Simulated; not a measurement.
**BH₃+ (doublet): one geometry, many settings**

What do other methods and options give for BH₃+ (doublet) at this geometry, and how long do they take?

The runs use an electronic-structure code, Gaussian basis; the settings change from run to run.

16 further runs of the same task are left out: 2 for a known fault of the program, 4 that didn't finish, 10 set aside as unsound or not needed.

## Step 1: What is computed

The geometry is a PBE0/def2-TZVP stationary point (not a proven minimum).

4 atoms, charge 1, spin multiplicity 2.

Atoms are counted from 1 here; the program's logs count them from 0.

Bond lengths: B1–H2 1.276 Å, B1–H3 1.174 Å, B1–H4 1.276 Å. Angles: H2–B1–H3 145.8°, H2–B1–H4 68.5°, H3–B1–H4 145.8°.

## Step 2: CCSD on ROHF/6-31G

Input file in.yaml:

```yaml
crystal:
  periodic: [false, false, false]
  atoms:
    - {symbol: B, position_ang: [0.000000, 0.000000, 0.068140]}
    - {symbol: H, position_ang: [0.000000, 0.717784, -0.986606]}
    - {symbol: H, position_ang: [0.000000, 0.000000, 1.242354]}
    - {symbol: H, position_ang: [0.000000, -0.717784, -0.986606]}
basis:
  gaussian: {orbitals: 6-31G}
total_charge: 1
magnetization: {spin_polarized: false, initial_magnetization: 1}
correlation: {method: ccsd, electrons: outside_noble_gas}
scf: {lower_state_search: full}
```

Launch:

```
dft run in.yaml --threads 1 --pin off --events-out ev --progress --plain --max-ram 2393MiB
```

Output:

```text
Functional definition: HF
  name "HF"
  cite "Fock, Z. Phys. 61, 126 (1930) doi:10.1007/BF01340294"
  parent pbe
  exchange = exact_x
  correlation = 0
222 factors; integrals over basis functions are off by at most 3.9e-4 eV
mean field evaluation 1: about -705.8556 eV, gradient 8.1e0 eV
mean field evaluation 2: about -705.8544 eV, gradient 8.1e0 eV
mean field evaluation 4: about -706.1784 eV, gradient 2.5e-1 eV
mean field evaluation 8: about -706.1788 eV, gradient 1.3e-5 eV
mean field evaluation 16: about -662.6277 eV, gradient 2.2e1 eV
mean field evaluation 32: about -706.1803 eV, gradient 5.9e-2 eV
mean field -706.17884981 eV, -25.9515940653 hartree, gradient 1.5e-6 eV, S^2 0.750000; 3 other end points of the search recorded, 0 dependent functions left out
1 core orbitals not correlated: weight in the atoms' cores, before any rotation towards them, 1.000 or more for the frozen orbitals, at most 0.000 for the correlated occupied ones
reference -706.17884981 eV, -25.9515940653 hartree; 3, 2 occupied and 11, 12 virtual orbitals, 222 factors
second order -1.18293927 eV of doubles, -0.03566724 eV of singles
cycle   1  -1.52607493 eV  change   -3.1e-1 eV  update   4.2e-2
cycle   2  -1.66221161 eV  change   -1.4e-1 eV  update   1.7e-2
cycle   3  -1.66873597 eV  change   -6.5e-3 eV  update   4.3e-3
cycle   4  -1.67014925 eV  change   -1.4e-3 eV  update   1.2e-3
cycle   5  -1.66980098 eV  change    3.5e-4 eV  update   3.0e-4
cycle   6  -1.66988412 eV  change   -8.3e-5 eV  update   1.1e-4
cycle   7  -1.66993721 eV  change   -5.3e-5 eV  update   3.3e-5
cycle   8  -1.66991626 eV  change    2.1e-5 eV  update   6.6e-6
cycle   9  -1.66992203 eV  change   -5.8e-6 eV  update   1.5e-6
Total energy: -707.84877184 eV, -26.0129625679 hartree
```

It took 0.18 s on 1 thread of Intel Xeon Platinum 8488C, shared host.

From the report: correlation -1.6699 eV; T1 0.014; largest double amplitude 0.05.

## Step 3: CISD/6-31++G**

in.yaml, as its differences from that of step 2:

```diff
@@ -8,6 +8,6 @@
 basis:
-  gaussian: {orbitals: 6-31G}
+  gaussian: {orbitals: "6-31++G**"}
 total_charge: 1
 magnetization: {spin_polarized: false, initial_magnetization: 1}
-correlation: {method: ccsd, electrons: outside_noble_gas}
-scf: {lower_state_search: full}
+correlation: {active_space: {ras: {orbitals: [2, 1, 33], electrons: 5, max_holes: 2, max_particles: 2}, fixed_orbitals: true}}
+accuracy: high
```

Same command.

Output:

```text
Functional definition: HF
  name "HF"
  cite "Fock, Z. Phys. 61, 126 (1930) doi:10.1007/BF01340294"
  parent pbe
  exchange = exact_x
  correlation = 0
721 factors; integrals over basis functions are off by at most 3.3e-9 eV
mean field evaluation 1: about -706.3642 eV, gradient 9.7e0 eV
mean field evaluation 2: about -706.3648 eV, gradient 9.7e0 eV
mean field evaluation 4: about -706.8062 eV, gradient 3.5e-1 eV
mean field evaluation 8: about -706.8071 eV, gradient 1.0e-4 eV
mean field -706.80705270 eV, -25.9746800957 hartree, gradient 1.4e-8 eV, S^2 0.750000; 0 other end points of the search recorded, 0 dependent functions left out
reference -706.80705270 eV, -25.9746800957 hartree; 4, 3 occupied and 33, 34 virtual orbitals, 721 factors
state -709.29650088 eV, -26.0661656289 hartree
Total energy: -709.29650088 eV, -26.0661656289 hartree
```

Run time: 0.6 s. Hardware: 1 thread of Intel Xeon Platinum 8488C, shared host.

From the report: 4,004 determinants.

## Step 4: BCCD(T) on ROHF/aug-cc-pVDZ

Input file in.yaml:

```yaml
crystal:
  periodic: [false, false, false]
  atoms:
    - {symbol: B, position_ang: [0.000000, 0.000000, 0.068140]}
    - {symbol: H, position_ang: [0.000000, 0.717784, -0.986606]}
    - {symbol: H, position_ang: [0.000000, 0.000000, 1.242354]}
    - {symbol: H, position_ang: [0.000000, -0.717784, -0.986606]}
basis:
  gaussian: {orbitals: aug-cc-pVDZ, point_charges: [{charge: 0.50, position_ang: [3.079, -0.192, -0.692]}]}
total_charge: 1
magnetization: {spin_polarized: false, initial_magnetization: 1}
correlation: {method: bccd_t, electrons: outside_noble_gas}
output: {forces: true}
```

Same command.

Output, cut to the lines that bear on the results:

```text
Functional definition: HF
  name "HF"
  cite "Fock, Z. Phys. 61, 126 (1930) doi:10.1007/BF01340294"
  parent pbe
[...]
480 factors; integrals over basis functions are off by at most 1.4e-3 eV
[...]
mean field -704.61148307 eV, -25.8939944001 hartree, gradient 8.4e-7 eV, S^2 0.750000; 0 other end points of the search recorded, 0 dependent functions left out
[...]
1 core orbitals not correlated: weight in the atoms' cores, before any rotation towards them, 1.000 or more for the frozen orbitals, at most 0.000 for the correlated occupied ones
reference -704.61148307 eV, -25.8939944001 hartree; 3, 2 occupied and 46, 47 virtual orbitals, 480 factors
second order -1.96383164 eV of doubles, -0.07319329 eV of singles
cycle   1  -2.45682167 eV  change   -4.2e-1 eV  update   4.4e-2
[...]
cycle  11  -2.60694143 eV  change   -2.7e-7 eV  update   1.3e-6
perturbative correction -0.03879787 eV, -0.0014257955 hartree
[...]
Total energy: -707.25722238 eV, -25.9912235263 hartree
Atom 0 at     0.000000     0.000000     0.068140 Å, force    -0.657066     0.016575     0.096496 eV/Å
Atom 1 at     0.000000     0.717784    -0.986606 Å, force    -0.051223     0.199021    -0.197010 eV/Å
Atom 2 at     0.000000     0.000000     1.242354 Å, force     0.087553     0.000383     0.377224 eV/Å
Atom 3 at     0.000000    -0.717784    -0.986606 Å, force    -0.046888    -0.173337    -0.178886 eV/Å
Dipole moment:    -0.066629     0.006064    -0.210884 e Å
```

It took 3.1 s on 1 thread of Intel Xeon Platinum 8488C, shared host; peak memory 0.26 GiB.

From the report: correlation -2.6457 eV; largest double amplitude 0.04.

## Step 5: MP2 on ROHF/aug-cc-pVDZ

Input file in.yaml:

```yaml
crystal:
  periodic: [false, false, false]
  atoms:
    - {symbol: B, position_ang: [0.000000, 0.000000, 0.068140]}
    - {symbol: H, position_ang: [0.000000, 0.717784, -0.986606]}
    - {symbol: H, position_ang: [0.000000, 0.000000, 1.242354]}
    - {symbol: H, position_ang: [0.000000, -0.717784, -0.986606]}
basis:
  gaussian: {orbitals: aug-cc-pVDZ}
total_charge: 1
magnetization: {spin_polarized: false, initial_magnetization: 1}
correlation: {method: mp2, electrons: valence}
```

The command is unchanged.

Output:

```text
Functional definition: HF
  name "HF"
  cite "Fock, Z. Phys. 61, 126 (1930) doi:10.1007/BF01340294"
  parent pbe
  exchange = exact_x
  correlation = 0
480 factors; integrals over basis functions are off by at most 1.4e-3 eV
mean field evaluation 1: about -706.4161 eV, gradient 9.3e0 eV
mean field evaluation 2: about -706.4147 eV, gradient 9.3e0 eV
mean field evaluation 4: about -706.8581 eV, gradient 3.2e-1 eV
mean field evaluation 8: about -706.8589 eV, gradient 4.1e-5 eV
mean field -706.85886999 eV, -25.9765843461 hartree, gradient 1.5e-6 eV, S^2 0.750000; 0 other end points of the search recorded, 0 dependent functions left out
mean field evaluation 16: about -706.9758 eV, gradient 1.7e-1 eV
1 core orbitals not correlated: weight in the atoms' cores, before any rotation towards them, 1.000 or more for the frozen orbitals, at most 0.000 for the correlated occupied ones
reference -706.85886999 eV, -25.9765843461 hartree; 3, 2 occupied and 46, 47 virtual orbitals, 480 factors
second order -1.96293105 eV of doubles, -0.07276005 eV of singles
Total energy: -708.89456110 eV, -26.0513946144 hartree
```

Run time: 0.27 s. Hardware: 1 thread of Intel Xeon Platinum 8488C, shared host.

## Step 6: CISDTQ/STO-3G

in.yaml, as its differences from that of step 5:

```diff
@@ -8,5 +8,5 @@
 basis:
-  gaussian: {orbitals: aug-cc-pVDZ}
+  gaussian: {orbitals: STO-3G}
 total_charge: 1
 magnetization: {spin_polarized: false, initial_magnetization: 1}
-correlation: {method: mp2, electrons: valence}
+correlation: {active_space: {ras: {orbitals: [2, 1, 4], electrons: 5, max_holes: 4, max_particles: 4}, fixed_orbitals: true}}
```

Launched as before.

Output:

```text
Functional definition: HF
  name "HF"
  cite "Fock, Z. Phys. 61, 126 (1930) doi:10.1007/BF01340294"
  parent pbe
  exchange = exact_x
  correlation = 0
98 factors; integrals over basis functions are off by at most 1.1e-5 eV
mean field evaluation 1: about -697.8713 eV, gradient 8.4e0 eV
mean field evaluation 2: about -697.8683 eV, gradient 8.4e0 eV
mean field evaluation 4: about -698.1801 eV, gradient 1.4e-1 eV
mean field evaluation 8: about -698.1801 eV, gradient 1.1e-4 eV
mean field -698.18005976 eV, -25.6576439527 hartree, gradient 1.9e-6 eV, S^2 0.750000; 0 other end points of the search recorded, 0 dependent functions left out
reference -698.18005976 eV, -25.6576439527 hartree; 4, 3 occupied and 4, 5 virtual orbitals, 98 factors
state -699.52387723 eV, -25.7070283340 hartree
Total energy: -699.52387723 eV, -25.7070283340 hartree
```

Wall time 0.06 s (1 thread of Intel Xeon Platinum 8488C, shared host).

From the report: 188 determinants.

## Step 7: BCCD on ROHF/aug-cc-pVDZ

in.yaml, as its differences from that of step 6:

```diff
@@ -8,5 +8,6 @@
 basis:
-  gaussian: {orbitals: STO-3G}
+  gaussian: {orbitals: aug-cc-pVDZ}
 total_charge: 1
 magnetization: {spin_polarized: false, initial_magnetization: 1}
-correlation: {active_space: {ras: {orbitals: [2, 1, 4], electrons: 5, max_holes: 4, max_particles: 4}, fixed_orbitals: true}}
+correlation: {method: bccd, electrons: outside_noble_gas}
+scf: {lower_state_search: light}
```

Launched as before.

Output, cut to the lines that bear on the results:

```text
Functional definition: HF
  name "HF"
  cite "Fock, Z. Phys. 61, 126 (1930) doi:10.1007/BF01340294"
  parent pbe
[...]
480 factors; integrals over basis functions are off by at most 1.4e-3 eV
[...]
mean field -706.85886999 eV, -25.9765843461 hartree, gradient 1.5e-6 eV, S^2 0.750000; 0 other end points of the search recorded, 0 dependent functions left out
1 core orbitals not correlated: weight in the atoms' cores, before any rotation towards them, 1.000 or more for the frozen orbitals, at most 0.000 for the correlated occupied ones
reference -706.85886999 eV, -25.9765843461 hartree; 3, 2 occupied and 46, 47 virtual orbitals, 480 factors
second order -1.96293105 eV of doubles, -0.07276005 eV of singles
cycle   1  -2.45502462 eV  change   -4.2e-1 eV  update   4.3e-2
[...]
cycle   9  -2.60463084 eV  change   -1.2e-7 eV  update   3.6e-6
Total energy: -709.46350083 eV, -26.0723027638 hartree
```

It took 1 s on 1 thread of Intel Xeon Platinum 8488C, shared host.

From the report: correlation -2.6046 eV; largest double amplitude 0.04.

## Step 8: NEVPT2(3,5)/6-31G

in.yaml, as its differences from that of step 7:

```diff
@@ -8,6 +8,5 @@
 basis:
-  gaussian: {orbitals: aug-cc-pVDZ}
+  gaussian: {orbitals: 6-31G}
 total_charge: 1
 magnetization: {spin_polarized: false, initial_magnetization: 1}
-correlation: {method: bccd, electrons: outside_noble_gas}
-scf: {lower_state_search: light}
+correlation: {method: sc_nevpt2, electrons: outside_noble_gas, active_space: {window: {electrons: 3, orbitals: 5}, states: [{multiplicity: 2, weights: [1, 1, 1, 1]}, {multiplicity: 4, weights: [1]}]}}
```

The command is unchanged.

Output, cut to the lines that bear on the results:

```text
Functional definition: HF
  name "HF"
  cite "Fock, Z. Phys. 61, 126 (1930) doi:10.1007/BF01340294"
  parent pbe
[...]
334 factors; integrals over basis functions are off by at most 1.3e-7 eV
[...]
mean field -706.17883930 eV, -25.9515936790 hartree, gradient 1.5e-6 eV, S^2 0.750000; 0 other end points of the search recorded, 0 dependent functions left out
reference -706.17883930 eV, -25.9515936790 hartree; 4, 3 occupied and 11, 12 virtual orbitals, 334 factors
state -706.53388482 eV, -25.9646413614 hartree
state -701.79841941 eV, -25.7906162172 hartree
state -701.46742243 eV, -25.7784523026 hartree
state -698.87826901 eV, -25.6833026693 hartree
state -706.53388482 eV, -25.9646413614 hartree; corrected -707.52646747 eV, -26.0011181010 hartree
state -701.79841941 eV, -25.7906162172 hartree; corrected -702.90118820 eV, -25.8311422230 hartree
state -701.46742243 eV, -25.7784523026 hartree; corrected -702.64356589 eV, -25.8216747774 hartree
state -698.87826901 eV, -25.6833026693 hartree; corrected -699.89044551 eV, -25.7204994696 hartree
state -700.12371162 eV, -25.7290718410 hartree
state -700.12371162 eV, -25.7290718410 hartree; corrected -701.06257360 eV, -25.7635743824 hartree
Total energy: -702.80484813 eV, -25.8276017907 hartree
```

It took 0.3 s on 1 thread of Intel Xeon Platinum 8488C, shared host.

From the report: 14 determinants; active occupations (of the averaged states) 1.38, 0.99, 0.60, 0.02, 0.01.

## Step 9: CISD/aug-cc-pVDZ

Input file in.yaml:

```yaml
crystal:
  periodic: [false, false, false]
  atoms:
    - {symbol: B, position_ang: [0.000000, 0.000000, 0.068140]}
    - {symbol: H, position_ang: [0.000000, 0.717784, -0.986606]}
    - {symbol: H, position_ang: [0.000000, 0.000000, 1.242354]}
    - {symbol: H, position_ang: [0.000000, -0.717784, -0.986606]}
basis:
  gaussian: {orbitals: aug-cc-pVDZ}
total_charge: 1
magnetization: {spin_polarized: false, initial_magnetization: 1}
correlation: {active_space: {ras: {orbitals: [2, 1, 46], electrons: 5, max_holes: 2, max_particles: 2}, fixed_orbitals: true}}
scf: {lower_state_search: full}
```

Same command.

Output:

```text
Functional definition: HF
  name "HF"
  cite "Fock, Z. Phys. 61, 126 (1930) doi:10.1007/BF01340294"
  parent pbe
  exchange = exact_x
  correlation = 0
480 factors; integrals over basis functions are off by at most 1.4e-3 eV
mean field evaluation 1: about -706.4161 eV, gradient 9.3e0 eV
mean field evaluation 2: about -706.4147 eV, gradient 9.3e0 eV
mean field evaluation 4: about -706.8581 eV, gradient 3.2e-1 eV
mean field evaluation 8: about -706.8589 eV, gradient 4.1e-5 eV
mean field evaluation 16: about -706.7400 eV, gradient 5.1e0 eV
mean field evaluation 32: about -659.1076 eV, gradient 5.6e1 eV
mean field -706.85886999 eV, -25.9765843461 hartree, gradient 1.5e-6 eV, S^2 0.750000; 3 other end points of the search recorded, 0 dependent functions left out
reference -706.85886999 eV, -25.9765843461 hartree; 4, 3 occupied and 46, 47 virtual orbitals, 480 factors
state -709.41242304 eV, -26.0704256896 hartree
Total energy: -709.41242304 eV, -26.0704256896 hartree
```

Run time: 0.93 s. Hardware: 1 thread of Intel Xeon Platinum 8488C, shared host.

From the report: 7,165 determinants.

## Step 10: CASSCF(3,6)/def2-SVP

Input file in.yaml:

```yaml
crystal:
  periodic: [false, false, false]
  atoms:
    - {symbol: B, position_ang: [0.000000, 0.000000, 0.068140]}
    - {symbol: H, position_ang: [0.000000, 0.717784, -0.986606]}
    - {symbol: H, position_ang: [0.000000, 0.000000, 1.242354]}
    - {symbol: H, position_ang: [0.000000, -0.717784, -0.986606]}
basis:
  gaussian: {orbitals: def2-SVP}
total_charge: 1
magnetization: {spin_polarized: false, initial_magnetization: 1}
correlation: {active_space: {window: {electrons: 3, orbitals: 6}, states: [{multiplicity: 2, weights: [0.5, 0.5, 1]}]}}
accuracy: high
output: {forces: true}
```

Launched as before.

Output, cut to the lines that bear on the results:

```text
Functional definition: HF
  name "HF"
  cite "Fock, Z. Phys. 61, 126 (1930) doi:10.1007/BF01340294"
  parent pbe
[...]
598 factors; integrals over basis functions are off by at most 2.9e-9 eV
[...]
mean field -706.22165836 eV, -25.9531672504 hartree, gradient 2.6e-8 eV, S^2 0.750000; 0 other end points of the search recorded, 0 dependent functions left out
reference -706.22165836 eV, -25.9531672504 hartree; 4, 3 occupied and 25, 26 virtual orbitals, 598 factors
state -706.80338555 eV, -25.9745453304 hartree
state -701.85334991 eV, -25.7926348758 hartree
state -701.76700626 eV, -25.7894618054 hartree
an earlier search ended where averaged states of different weights were degenerate, so these states were given the mean of their weights and the orbitals were optimised with it; in the result, neighbours among these states lie up to 8.6e-2 eV apart
[...]
Total energy: -703.05847995 eV, -25.8369225881 hartree
Atom 0 at     0.000000     0.000000     0.068140 Å, force     0.000000     0.000000    -2.293391 eV/Å
Atom 1 at     0.000000     0.717784    -0.986606 Å, force    -0.000000    -0.340093    -0.107866 eV/Å
Atom 2 at     0.000000     0.000000     1.242354 Å, force    -0.000000     0.000000     2.509122 eV/Å
Atom 3 at     0.000000    -0.717784    -0.986606 Å, force    -0.000000     0.340093    -0.107866 eV/Å
Dipole moment:    -0.000000    -0.000000    -0.128271 e Å
```

Wall time 1.5 s (1 thread of Intel Xeon Platinum 8488C, shared host).

From the report: 90 determinants; active occupations (of the averaged states) 1.60, 0.98, 0.38, 0.02, 0.02, 0.00.

## Step 11: The runs in one table

Where basis and cores are those of an earlier FCI/aug-cc-pVDZ run (-709.5143 eV), and the state is the same kind, the miss against it is given.

```tsv
level	correlated	functions	energy (eV)	from FCI (meV)	time
CCSD on ROHF/6-31G	outside noble gas	15	-707.8488		0.18 s
CISD/6-31++G**	outside noble gas	37	-709.2965		0.6 s
BCCD(T) on ROHF/aug-cc-pVDZ (beside a point charge)	outside noble gas	50	-707.2572		3.1 s
MP2 on ROHF/aug-cc-pVDZ	valence	50	-708.8946	619.7	0.27 s
CISDTQ/STO-3G	valence	8	-699.5239		0.06 s
BCCD on ROHF/aug-cc-pVDZ	outside noble gas	50	-709.4635	50.8	1 s
NEVPT2(3,5)/6-31G (mean of several states)	outside noble gas	15	-702.8048		0.3 s
CISD/aug-cc-pVDZ	outside noble gas	50	-709.4124	101.8	0.93 s
CASSCF(3,6)/def2-SVP (mean of several states)		29	-703.0585		1.5 s
```

## Step 12: Outcome

```
quantity                                                       value
    runs                                                           9
quickest                                       CISDTQ/STO-3G, 0.06 s
 slowest  BCCD(T) on ROHF/aug-cc-pVDZ (beside a point charge), 3.1 s
```

In words: Total energies in different bases, with other cores or another treatment of relativity can't be set against each other. BCCD(T) on ROHF/aug-cc-pVDZ (beside a point charge) took 52 times as long as CISDTQ/STO-3G; the jobs differ in more than the method. Among the correlated runs with a miss given, it spans +51 to +620 meV.
